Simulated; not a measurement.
Si₃Ru₂ in space group Pbcn (No. 60; Pearson symbol oP40), the unnamed program at the r²SCAN level (PAW), all energies at zero smearing, with the estimated change up to a 700 eV cutoff added, with one set of potentials and settings (totals compare only within such a set). Cell of 40 atoms (24 Si, 16 Ru): -109613.864 eV.

| element | reference phase | E (eV/atom) |
|---|---|---|
| Si | Fd-3m, 2 atoms in the cell | -639.0667 |
| Ru | P6_3/mmc, 2 atoms in the cell | -5890.7039 |

Formation energy per atom, worked out: (-109613.864 − 24×(-639.0667) − 16×(-5890.7039))/40 = -0.625 eV/atom (-60 kJ per mol of atoms), at 0 K, without zero-point energy or fitted corrections.

Measured, for comparison: ΔH_f (eV/atom) -0.63 [room temperature; 298 K; as given in Amanda Wang, Ryan Kingsbury, Matthew McDermott et al., Scientific Reports (2021), doi:10.1038/s41598-021-94550-5] against -0.63. The calculation is for a static lattice.

The first step of the workflow began from a Materials Project structure, measured or hypothetical; the Crystallography Open Database files this formula in space group No. 60, but the cells were not matched. Whether it is the stable phase at ambient conditions was not checked. The cell was relaxed with r²SCAN under the symmetry of its start; its stability against distortions is not shown here. The run is not spin-polarised. The references are the lowest solids computed at this level, not always the standard phases.

Potentials: the later of the program's two PAW sets.
